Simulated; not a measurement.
# BNH₂+ (doublet): from Hartree-Fock to the top rungs, cc-pVDZ

How much of the correlation energy of BNH₂+ (doublet) does each wave-function method recover here?

Method: cc-pVDZ, core rule «outside noble gas», up to 2 orbitals frozen; program: unnamed code, Gaussian basis.

Plan: UHF; CCSD(T) on ROHF; CCSD(T) on UHF; BCCD(T) on ROHF; CISD as a restricted active space (open shells left free, so some higher excitations enter); CCSDT(Q) on ROHF; CCSDT(Q) on UHF; CASSCF and MRCISD+Q, 9 electrons in 10 orbitals; CASSCF and NEVPT4(SD), 9 electrons in 10 orbitals; CASSCF and NEVPT2, 9 electrons in 10 orbitals.

24 further runs of the same task are left out: 3 for a known fault of the program, 11 that didn't finish, 10 set aside as unsound or not needed. Runs told in other sessions of the task aren't counted.

### 1 The system

The geometry is a PBE0/def2-TZVP stationary point (not a proven minimum) of the parent state, kept for this charge and spin.

4 atoms, charge 1, spin multiplicity 2.

Atoms are counted from 1 here; the program's logs count them from 0.

Bond lengths: B1–N2 1.367 Å, N2–H3 1.012 Å, N2–H4 1.012 Å. Angles: B1–N2–H3 123.8°, B1–N2–H4 123.8°, H3–N2–H4 112.4°.

In the tables R marks a restricted open-shell determinant and U an unrestricted one; 'valence' is the active space of 9 electrons in 10 orbitals; energies count from the table's Hartree-Fock row.

### 2 UHF

The input, in.yaml:

```yaml
crystal:
  periodic: [false, false, false]
  atoms:
    - {symbol: B, position_ang: [0.000000, 0.000000, 0.858848]}
    - {symbol: N, position_ang: [0.000000, 0.000000, -0.508608]}
    - {symbol: H, position_ang: [0.000000, -0.840950, -1.072031]}
    - {symbol: H, position_ang: [0.000000, 0.840950, -1.072031]}
basis:
  gaussian: {orbitals: cc-pVDZ}
total_charge: 1
magnetization: {spin_polarized: true, initial_magnetization: 1}
hamiltonian: {xc: hf}
output: {orbitals: {seedname: orbitals}}
```

Launch:

```
$ dft run in.yaml --threads 1 --pin off --events-out ev --progress --plain --max-ram 2393MiB
```

Log:

```text
Functional definition: HF
  name "HF"
  cite "Fock, Z. Phys. 61, 126 (1930) doi:10.1007/BF01340294"
  parent pbe
  exchange = exact_x
  correlation = 0
355 factors; integrals over basis functions are off by at most 1.3e-3 eV
mean field evaluation 1: about -2168.9885 eV, gradient 3.9e1 eV
mean field evaluation 2: about -2168.9879 eV, gradient 3.9e1 eV
mean field evaluation 4: about -2175.8278 eV, gradient 2.8e0 eV
mean field evaluation 8: about -2175.9580 eV, gradient 1.9e-1 eV
mean field evaluation 16: about -2173.0641 eV, gradient 1.5e0 eV
mean field -2175.96027119 eV, -79.9650650473 hartree, gradient 1.6e-5 eV, S^2 0.775802; 0 other end points of the search recorded, 0 dependent functions left out
reference -2175.96027119 eV, -79.9650650473 hartree; 7, 6 occupied and 31, 32 virtual orbitals, 355 factors
Total energy: -2175.96027119 eV, -79.9650650473 hartree
```

It took 0.18 s on 1 thread of Arm Neoverse V1, shared host.

From the report: ⟨S²⟩ of the determinant 0.776 (pure doublet: 0.75).

### 3 CCSD(T) on ROHF

in.yaml: that of step 2 with these lines changed.

```diff
@@ -10,4 +10,3 @@
 total_charge: 1
-magnetization: {spin_polarized: true, initial_magnetization: 1}
-hamiltonian: {xc: hf}
-output: {orbitals: {seedname: orbitals}}
+magnetization: {spin_polarized: false, initial_magnetization: 1}
+correlation: {method: ccsd_t, electrons: outside_noble_gas}
```

Same command.

Log:

```text
Functional definition: HF
  name "HF"
  cite "Fock, Z. Phys. 61, 126 (1930) doi:10.1007/BF01340294"
  parent pbe
  exchange = exact_x
  correlation = 0
355 factors; integrals over basis functions are off by at most 1.3e-3 eV
mean field evaluation 1: about -2169.0968 eV, gradient 5.3e1 eV
mean field evaluation 2: about -2169.0961 eV, gradient 5.3e1 eV
mean field evaluation 4: about -2175.8276 eV, gradient 3.1e0 eV
mean field evaluation 8: about -2175.9109 eV, gradient 8.3e-4 eV
mean field evaluation 16: about -2175.9098 eV, gradient 2.7e-1 eV
mean field evaluation 32: about -2172.9740 eV, gradient 8.2e-2 eV
mean field evaluation 64: about -2175.9108 eV, gradient 1.9e-1 eV
mean field -2175.91090786 eV, -79.9632509784 hartree, gradient 8.5e-7 eV, S^2 0.750000; 4 other end points of the search recorded, 0 dependent functions left out
mean field evaluation 96: about -2173.2425 eV, gradient 2.5e1 eV
determinant -2175.91090786 eV, -79.9632509784 hartree, with singles and doubles -2182.00823235 eV, -80.1873235205 hartree
determinant -2172.97378188 eV, -79.8553135897 hartree, with singles and doubles -2179.04936446 eV, -80.0785871311 hartree
2 core orbitals not correlated: weight in the atoms' cores, before any rotation towards them, 1.000 or more for the frozen orbitals, at most 0.000 for the correlated occupied ones
reference -2175.91090786 eV, -79.9632509784 hartree; 5, 4 occupied and 31, 32 virtual orbitals, 355 factors
second order -5.60617556 eV of doubles, -0.01576876 eV of singles
cycle   1  -6.09762440 eV  change   -3.0e-4 eV  update   8.0e-4
cycle   2  -6.09773579 eV  change   -1.1e-4 eV  update   5.6e-4
cycle   3  -6.09776999 eV  change   -3.4e-5 eV  update   2.3e-4
cycle   4  -6.09780289 eV  change   -3.3e-5 eV  update   1.0e-4
cycle   5  -6.09795272 eV  change   -1.5e-4 eV  update   3.2e-5
cycle   6  -6.09796255 eV  change   -9.8e-6 eV  update   1.4e-5
cycle   7  -6.09794210 eV  change    2.0e-5 eV  update   6.2e-6
cycle   8  -6.09793921 eV  change    2.9e-6 eV  update   1.7e-6
perturbative correction -0.18897170 eV, -0.0069445819 hartree
Total energy: -2182.19781877 eV, -80.1942906929 hartree
```

It took 1.1 s on 1 thread of Arm Neoverse V1, shared host.

From the report: correlation -6.2869 eV; T1 0.024; largest double amplitude 0.08.

### 4 CCSD(T) on UHF

in.yaml: that of step 3 with these lines changed.

```diff
@@ -10,3 +10,3 @@
 total_charge: 1
-magnetization: {spin_polarized: false, initial_magnetization: 1}
+magnetization: {spin_polarized: true, initial_magnetization: 1}
 correlation: {method: ccsd_t, electrons: outside_noble_gas}
```

Same command.

Log:

```text
Functional definition: HF
  name "HF"
  cite "Fock, Z. Phys. 61, 126 (1930) doi:10.1007/BF01340294"
  parent pbe
  exchange = exact_x
  correlation = 0
355 factors; integrals over basis functions are off by at most 1.3e-3 eV
mean field evaluation 1: about -2168.9885 eV, gradient 3.9e1 eV
mean field evaluation 2: about -2168.9879 eV, gradient 3.9e1 eV
mean field evaluation 4: about -2175.8278 eV, gradient 2.8e0 eV
mean field evaluation 8: about -2175.9580 eV, gradient 1.9e-1 eV
mean field evaluation 16: about -2173.2426 eV, gradient 2.5e1 eV
mean field evaluation 32: about -2173.0866 eV, gradient 1.2e-1 eV
mean field evaluation 64: about -2172.5857 eV, gradient 6.1e-2 eV
mean field evaluation 96: about -2169.4165 eV, gradient 8.0e0 eV
mean field -2175.96027119 eV, -79.9650650473 hartree, gradient 1.5e-6 eV, S^2 0.775802; 2 other end points of the search recorded, 0 dependent functions left out
determinant -2175.96027119 eV, -79.9650650473 hartree, with singles and doubles -2182.00856796 eV, -80.1873358540 hartree
determinant -2173.08662569 eV, -79.8594605232 hartree, with singles and doubles -2179.05135151 eV, -80.0786601538 hartree
determinant -2172.58491464 eV, -79.8410229821 hartree, with singles and doubles -2177.41436734 eV, -80.0185020953 hartree
2 core orbitals not correlated: weight in the atoms' cores, before any rotation towards them, 1.000 or more for the frozen orbitals, at most 0.000 for the correlated occupied ones
reference -2175.96027119 eV, -79.9650650473 hartree; 5, 4 occupied and 31, 32 virtual orbitals, 355 factors
second order -5.58023191 eV of doubles, -0.00000000 eV of singles
cycle   1  -6.04893018 eV  change   -6.3e-4 eV  update   1.3e-3
cycle   2  -6.04936596 eV  change   -4.4e-4 eV  update   8.8e-4
cycle   3  -6.04949016 eV  change   -1.2e-4 eV  update   3.8e-4
cycle   4  -6.04951528 eV  change   -2.5e-5 eV  update   1.7e-4
cycle   5  -6.04982558 eV  change   -3.1e-4 eV  update   4.8e-5
cycle   6  -6.04988029 eV  change   -5.5e-5 eV  update   1.6e-5
cycle   7  -6.04987268 eV  change    7.6e-6 eV  update   4.5e-6
perturbative correction -0.18675040 eV, -0.0068629508 hartree
Total energy: -2182.19689427 eV, -80.1942567183 hartree
```

Run time: 1.1 s. Hardware: 1 thread of Arm Neoverse V1, shared host.

From the report: ⟨S²⟩ of the determinant 0.776 (pure doublet: 0.75); correlation -6.2366 eV; T1 0.020; largest double amplitude 0.08.

### 5 BCCD(T) on ROHF

in.yaml: that of step 4 with these lines changed.

```diff
@@ -10,3 +10,3 @@
 total_charge: 1
-magnetization: {spin_polarized: true, initial_magnetization: 1}
-correlation: {method: ccsd_t, electrons: outside_noble_gas}
+magnetization: {spin_polarized: false, initial_magnetization: 1}
+correlation: {method: bccd_t, electrons: outside_noble_gas}
```

The command is unchanged.

Log:

```text
Functional definition: HF
  name "HF"
  cite "Fock, Z. Phys. 61, 126 (1930) doi:10.1007/BF01340294"
  parent pbe
  exchange = exact_x
  correlation = 0
355 factors; integrals over basis functions are off by at most 1.3e-3 eV
mean field evaluation 1: about -2169.0968 eV, gradient 5.3e1 eV
mean field evaluation 2: about -2169.0961 eV, gradient 5.3e1 eV
mean field evaluation 4: about -2175.8276 eV, gradient 3.1e0 eV
mean field evaluation 8: about -2175.9109 eV, gradient 8.3e-4 eV
mean field evaluation 16: about -2175.9098 eV, gradient 2.7e-1 eV
mean field evaluation 32: about -2172.9740 eV, gradient 8.2e-2 eV
mean field evaluation 64: about -2175.9108 eV, gradient 1.9e-1 eV
mean field -2175.91090786 eV, -79.9632509784 hartree, gradient 8.5e-7 eV, S^2 0.750000; 4 other end points of the search recorded, 0 dependent functions left out
mean field evaluation 96: about -2173.2425 eV, gradient 2.5e1 eV
determinant -2175.91090786 eV, -79.9632509784 hartree, with singles and doubles -2182.00823235 eV, -80.1873235205 hartree
determinant -2172.97378188 eV, -79.8553135897 hartree, with singles and doubles -2179.04936446 eV, -80.0785871311 hartree
2 core orbitals not correlated: weight in the atoms' cores, before any rotation towards them, 1.000 or more for the frozen orbitals, at most 0.000 for the correlated occupied ones
reference -2175.91090786 eV, -79.9632509784 hartree; 5, 4 occupied and 31, 32 virtual orbitals, 355 factors
second order -5.60617556 eV of doubles, -0.01576876 eV of singles
cycle   1  -6.08266833 eV  change    1.5e-2 eV  update   1.2e-2
cycle   2  -6.08486168 eV  change   -2.2e-3 eV  update   3.7e-3
cycle   3  -6.08559283 eV  change   -7.3e-4 eV  update   1.7e-3
cycle   4  -6.08468527 eV  change    9.1e-4 eV  update   8.2e-4
cycle   5  -6.08510522 eV  change   -4.2e-4 eV  update   3.8e-4
cycle   6  -6.08504586 eV  change    5.9e-5 eV  update   1.2e-4
cycle   7  -6.08503508 eV  change    1.1e-5 eV  update   4.4e-5
cycle   8  -6.08502662 eV  change    8.5e-6 eV  update   2.0e-5
cycle   9  -6.08501909 eV  change    7.5e-6 eV  update   1.0e-5
cycle  10  -6.08501586 eV  change    3.2e-6 eV  update   4.5e-6
perturbative correction -0.20046578 eV, -0.0073669814 hartree
Total energy: -2182.19638949 eV, -80.1942381680 hartree
```

Wall time 1.2 s (1 thread of Arm Neoverse V1, shared host).

From the report: correlation -6.2855 eV; largest double amplitude 0.08.

### 6 CISD as a restricted active space (open shells left free, so some higher excitations enter)

in.yaml: that of step 5 with these lines changed.

```diff
@@ -11,2 +11,2 @@
 magnetization: {spin_polarized: false, initial_magnetization: 1}
-correlation: {method: bccd_t, electrons: outside_noble_gas}
+correlation: {active_space: {ras: {orbitals: [4, 1, 31], electrons: 9, max_holes: 2, max_particles: 2}, fixed_orbitals: true}}
```

The command is unchanged.

Log:

```text
Functional definition: HF
  name "HF"
  cite "Fock, Z. Phys. 61, 126 (1930) doi:10.1007/BF01340294"
  parent pbe
  exchange = exact_x
  correlation = 0
355 factors; integrals over basis functions are off by at most 1.3e-3 eV
mean field evaluation 1: about -2169.0968 eV, gradient 5.3e1 eV
mean field evaluation 2: about -2169.0961 eV, gradient 5.3e1 eV
mean field evaluation 4: about -2175.8276 eV, gradient 3.1e0 eV
mean field evaluation 8: about -2175.9109 eV, gradient 8.3e-4 eV
mean field evaluation 16: about -2172.9738 eV, gradient 4.2e-5 eV
mean field evaluation 32: about -2172.9738 eV, gradient 1.5e-2 eV
mean field -2175.91090786 eV, -79.9632509784 hartree, gradient 8.5e-7 eV, S^2 0.750000; 4 other end points of the search recorded, 0 dependent functions left out
reference -2175.91090786 eV, -79.9632509784 hartree; 7, 6 occupied and 31, 32 virtual orbitals, 355 factors
state -2181.68405230 eV, -80.1754101233 hartree
Total energy: -2181.68405230 eV, -80.1754101233 hartree
```

Wall time 1.1 s (1 thread of Arm Neoverse V1, shared host).

From the report: 10,754 determinants.

### 7 CCSDT(Q) on ROHF

in.yaml: that of step 6 with these lines changed.

```diff
@@ -11,2 +11,2 @@
 magnetization: {spin_polarized: false, initial_magnetization: 1}
-correlation: {active_space: {ras: {orbitals: [4, 1, 31], electrons: 9, max_holes: 2, max_particles: 2}, fixed_orbitals: true}}
+correlation: {method: ccsdt_q, electrons: outside_noble_gas}
```

Same command.

Log:

```text
Functional definition: HF
  name "HF"
  cite "Fock, Z. Phys. 61, 126 (1930) doi:10.1007/BF01340294"
  parent pbe
  exchange = exact_x
  correlation = 0
710 factors; integrals over basis functions are off by at most 2.2e-7 eV
mean field evaluation 1: about -2169.0968 eV, gradient 5.3e1 eV
mean field evaluation 2: about -2169.0961 eV, gradient 5.3e1 eV
mean field evaluation 4: about -2175.8276 eV, gradient 3.1e0 eV
mean field evaluation 8: about -2175.9109 eV, gradient 8.3e-4 eV
mean field evaluation 16: about -2175.9098 eV, gradient 2.7e-1 eV
mean field evaluation 32: about -2172.9740 eV, gradient 8.2e-2 eV
mean field evaluation 64: about -2175.9108 eV, gradient 1.9e-1 eV
mean field -2175.91091843 eV, -79.9632513670 hartree, gradient 8.5e-7 eV, S^2 0.750000; 4 other end points of the search recorded, 0 dependent functions left out
mean field evaluation 96: about -2173.2425 eV, gradient 2.5e1 eV
determinant -2175.91091843 eV, -79.9632513670 hartree, with singles and doubles -2182.00822955 eV, -80.1873234178 hartree
determinant -2172.97378637 eV, -79.8553137545 hartree, with singles and doubles -2179.04936117 eV, -80.0785870103 hartree
2 core orbitals not correlated: weight in the atoms' cores, before any rotation towards them, 1.000 or more for the frozen orbitals, at most 0.000 for the correlated occupied ones
reference -2175.91091843 eV, -79.9632513670 hartree; 5, 4 occupied and 31, 32 virtual orbitals, 710 factors
second order -5.60618441 eV of doubles, -0.01576886 eV of singles
cycle   1  -5.86123540 eV  change   -2.4e-1 eV  update   7.3e-2
cycle   2  -6.13032869 eV  change   -2.7e-1 eV  update   3.5e-2
cycle   3  -6.32935457 eV  change   -2.0e-1 eV  update   2.2e-2
cycle   4  -6.30656533 eV  change    2.3e-2 eV  update   7.4e-3
cycle   5  -6.29930319 eV  change    7.3e-3 eV  update   4.3e-3
cycle   6  -6.30395198 eV  change   -4.6e-3 eV  update   2.2e-3
cycle   7  -6.30634567 eV  change   -2.4e-3 eV  update   1.4e-3
cycle   8  -6.30586482 eV  change    4.8e-4 eV  update   6.6e-4
cycle   9  -6.30605232 eV  change   -1.9e-4 eV  update   3.0e-4
cycle  10  -6.30604053 eV  change    1.2e-5 eV  update   1.4e-4
cycle  11  -6.30617100 eV  change   -1.3e-4 eV  update   5.6e-5
cycle  12  -6.30619363 eV  change   -2.3e-5 eV  update   2.1e-5
cycle  13  -6.30621101 eV  change   -1.7e-5 eV  update   8.4e-6
cycle  14  -6.30621564 eV  change   -4.6e-6 eV  update   3.2e-6
cycle  15  -6.30621603 eV  change   -3.9e-7 eV  update   1.5e-6
cycle  16  -6.30621584 eV  change    1.9e-7 eV  update   7.2e-7
perturbative correction -0.01399908 eV, -0.0005144569 hartree
Total energy: -2182.23113335 eV, -80.1955149813 hartree
```

Run time: 12 s. Hardware: 1 thread of Arm Neoverse V1, shared host.

From the report: correlation -6.3202 eV; T1 0.024; largest double amplitude 0.10.

### 8 CCSDT(Q) on UHF

in.yaml: that of step 7 with these lines changed.

```diff
@@ -10,3 +10,3 @@
 total_charge: 1
-magnetization: {spin_polarized: false, initial_magnetization: 1}
+magnetization: {spin_polarized: true, initial_magnetization: 1}
 correlation: {method: ccsdt_q, electrons: outside_noble_gas}
```

Launched as before.

Log:

```text
Functional definition: HF
  name "HF"
  cite "Fock, Z. Phys. 61, 126 (1930) doi:10.1007/BF01340294"
  parent pbe
  exchange = exact_x
  correlation = 0
710 factors; integrals over basis functions are off by at most 2.2e-7 eV
mean field evaluation 1: about -2168.9885 eV, gradient 3.9e1 eV
mean field evaluation 2: about -2168.9879 eV, gradient 3.9e1 eV
mean field evaluation 4: about -2175.8279 eV, gradient 2.8e0 eV
mean field evaluation 8: about -2175.9580 eV, gradient 1.9e-1 eV
mean field evaluation 16: about -2173.2426 eV, gradient 2.5e1 eV
mean field evaluation 32: about -2173.0866 eV, gradient 1.2e-1 eV
mean field evaluation 64: about -2172.5857 eV, gradient 6.1e-2 eV
mean field evaluation 96: about -2169.4165 eV, gradient 8.0e0 eV
mean field -2175.96028203 eV, -79.9650654458 hartree, gradient 1.5e-6 eV, S^2 0.775802; 2 other end points of the search recorded, 0 dependent functions left out
determinant -2175.96028203 eV, -79.9650654458 hartree, with singles and doubles -2182.00856488 eV, -80.1873357409 hartree
determinant -2173.08662985 eV, -79.8594606759 hartree, with singles and doubles -2179.05134756 eV, -80.0786600088 hartree
determinant -2172.58492936 eV, -79.8410235230 hartree, with singles and doubles -2177.41437063 eV, -80.0185022162 hartree
2 core orbitals not correlated: weight in the atoms' cores, before any rotation towards them, 1.000 or more for the frozen orbitals, at most 0.000 for the correlated occupied ones
reference -2175.96028203 eV, -79.9650654458 hartree; 5, 4 occupied and 31, 32 virtual orbitals, 710 factors
second order -5.58024044 eV of doubles, -0.00000000 eV of singles
cycle   1  -5.81677958 eV  change   -2.4e-1 eV  update   7.0e-2
cycle   2  -6.07769912 eV  change   -2.6e-1 eV  update   3.4e-2
cycle   3  -6.26750042 eV  change   -1.9e-1 eV  update   2.1e-2
cycle   4  -6.25118951 eV  change    1.6e-2 eV  update   8.8e-3
cycle   5  -6.24693619 eV  change    4.3e-3 eV  update   5.7e-3
cycle   6  -6.25453875 eV  change   -7.6e-3 eV  update   2.9e-3
cycle   7  -6.25747470 eV  change   -2.9e-3 eV  update   1.7e-3
cycle   8  -6.25661202 eV  change    8.6e-4 eV  update   6.9e-4
cycle   9  -6.25672554 eV  change   -1.1e-4 eV  update   3.1e-4
cycle  10  -6.25667148 eV  change    5.4e-5 eV  update   1.6e-4
cycle  11  -6.25684277 eV  change   -1.7e-4 eV  update   7.1e-5
cycle  12  -6.25685834 eV  change   -1.6e-5 eV  update   2.6e-5
cycle  13  -6.25688098 eV  change   -2.3e-5 eV  update   1.0e-5
cycle  14  -6.25688449 eV  change   -3.5e-6 eV  update   3.8e-6
cycle  15  -6.25688484 eV  change   -3.5e-7 eV  update   1.6e-6
cycle  16  -6.25688455 eV  change    2.9e-7 eV  update   7.4e-7
perturbative correction -0.01585343 eV, -0.0005826028 hartree
Total energy: -2182.23302001 eV, -80.1955843148 hartree
```

Run time: 11 s. Hardware: 1 thread of Arm Neoverse V1, shared host.

From the report: ⟨S²⟩ of the determinant 0.776 (pure doublet: 0.75); correlation -6.2727 eV; T1 0.021; largest double amplitude 0.10.

### 9 CASSCF and MRCISD+Q, 9 electrons in 10 orbitals

in.yaml: that of step 8 with these lines changed.

```diff
@@ -10,3 +10,3 @@
 total_charge: 1
-magnetization: {spin_polarized: true, initial_magnetization: 1}
-correlation: {method: ccsdt_q, electrons: outside_noble_gas}
+magnetization: {spin_polarized: false, initial_magnetization: 1}
+correlation: {method: fic_mrcisd_q, electrons: outside_noble_gas, active_space: {window: {electrons: 9, orbitals: 10}, shells: [{species: B, l: s, shell: 2}, {species: B, l: p, shell: 2}, {species: H, l: s, shell: 1}, {species: "N", l: s, shell: 2}, {species: "N", l: p, shell: 2}]}}
```

Same command.

Log:

```text
Functional definition: HF
  name "HF"
  cite "Fock, Z. Phys. 61, 126 (1930) doi:10.1007/BF01340294"
  parent pbe
  exchange = exact_x
  correlation = 0
710 factors; integrals over basis functions are off by at most 2.2e-7 eV
mean field evaluation 1: about -2169.0968 eV, gradient 5.3e1 eV
mean field evaluation 2: about -2169.0961 eV, gradient 5.3e1 eV
mean field evaluation 4: about -2175.8276 eV, gradient 3.1e0 eV
mean field evaluation 8: about -2175.9109 eV, gradient 8.3e-4 eV
mean field evaluation 16: about -2172.9738 eV, gradient 4.2e-5 eV
mean field evaluation 32: about -2172.9738 eV, gradient 1.5e-2 eV
mean field -2175.91091843 eV, -79.9632513670 hartree, gradient 8.5e-7 eV, S^2 0.750000; 4 other end points of the search recorded, 0 dependent functions left out
reference -2175.91091843 eV, -79.9632513670 hartree; 7, 6 occupied and 31, 32 virtual orbitals, 710 factors
state -2179.33214296 eV, -80.0889790493 hartree
contracted CI cycle   1: correlation 0.00000000 eV, 0.0000000000 hartree, residual 1.66e1 eV
contracted CI cycle   2: correlation -2.65968608 eV, -0.0977416607 hartree, residual 3.15e0 eV
contracted CI cycle   3: correlation -2.76085673 eV, -0.1014596135 hartree, residual 7.14e-1 eV
contracted CI cycle   4: correlation -2.76653573 eV, -0.1016683130 hartree, residual 2.04e-1 eV
contracted CI cycle   5: correlation -2.76698785 eV, -0.1016849278 hartree, residual 5.40e-2 eV
contracted CI cycle   6: correlation -2.76701944 eV, -0.1016860888 hartree, residual 1.57e-2 eV
contracted CI cycle   7: correlation -2.76702209 eV, -0.1016861863 hartree, residual 4.91e-3 eV
contracted CI cycle   8: correlation -2.76702234 eV, -0.1016861955 hartree, residual 1.39e-3 eV
state -2179.33214296 eV, -80.0889790493 hartree; corrected -2182.19418149 eV, -80.1941570254 hartree
Total energy: -2182.19418149 eV, -80.1941570254 hartree
Checks for a lower state left out: starts, orbital_swaps
```

Wall time 9 s (1 thread of Arm Neoverse V1, shared host); peak memory 0.54 GiB.

From the report: 13,328 determinants; active occupations 1.98, 1.97, 1.97, 1.96, 1.00, 0.04, 0.02, 0.02, 0.02, 0.01.

(Continued in part 2 of 2.)
